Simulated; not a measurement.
## Computed properties of Rh

Rh:
```
Rh
1.0
    0.00000     1.87707     1.87707
    1.87707     0.00000     1.87707
    1.87707     1.87707     0.00000
Rh
1
Direct
  0.00000   0.00000   0.00000
```

Space group Fm-3m (No. 225), fcc (Cu type); conventional cell a = 3.7541 Å, b = 3.7541 Å, c = 3.7541 Å, α = 90.00°, β = 90.00°, γ = 90.00°.

Method: LDA (plane waves, PAW). Geometry: relaxed at this level of theory. Other levels are named where they apply.

### Cell and energy

Volume per atom: 13.23 Å³
Density: 12.92 g/cm³

### Electronic structure

- Electronic character = metallic (no gap)
- Density of states at the Fermi level = 1.2 states/eV per atom (mean over ±0.08 eV)

### Mechanics

- Bulk modulus (Birch–Murnaghan fit): 317 GPa
- Pressure derivative B′: 5.1
- Elastic constants (relaxed ions, GPa): C11 = 499, C12 = 226, C44 = 221
- Mechanical stability: stable (all eigenvalues of C positive)
- Hill bulk and shear moduli: 317 and 182 GPa
- Young's modulus: 459 GPa
- Poisson's ratio: 0.26
- Debye temperature from the elastic constants: 525 K

Measured values beside these (the calculation is for a static lattice, so differences also hold thermal and zero-point effects unless the basis says static lattice):

| quantity | measured | LDA | basis and source |
|---|---|---|---|
| a (Å) | 3.794 | 3.754 | static lattice; 0 K; static lattice: zero-point anharmonic expansion removed; as given in Daniel Mejia-Rodriguez, S. B. Trickey, Physical review. B. (2018), arXiv:1807.09216 |
| B₀ (GPa) | 271 | 317 | static lattice; 0 K; corrected for temperature and zero-point phonon effects; as given in H. Levämäki, M. P. J. Punkkinen, K. Kokko et al., Physical Review B (2014), arXiv:1402.3671 |
| C11 (GPa) | 413 | 499 | temperature not stated; as given in Michael J. Mehl, Dimitrios A. Papaconstantopoulos, Physical review. B, Condensed matter (1996), arXiv:mtrl-th/9602003 |
| C12 (GPa) | 194 | 226 | temperature not stated; as given in Michael J. Mehl, Dimitrios A. Papaconstantopoulos, Physical review. B, Condensed matter (1996), arXiv:mtrl-th/9602003 |
| C44 (GPa) | 184 | 221 | temperature not stated; as given in Michael J. Mehl, Dimitrios A. Papaconstantopoulos, Physical review. B, Condensed matter (1996), arXiv:mtrl-th/9602003 |

The cell was relaxed with LDA under the symmetry of its start. No spin polarisation was allowed. As this level gives no gap, shear constants depend on the k-mesh and smearing (Fermi–Dirac, 0.1 eV here). On the denser mesh and wider smearing of the elastic run this cell carries a stress of 0.4 GPa. Scalar-relativistic: spin–orbit coupling is off unless named, which matters more the heavier the elements.

Potentials: the earlier of the program's two PAW sets. The files were generated under PBE; for other functionals the program regenerates the frozen cores, and for LDA and PBEsol the local potential too.
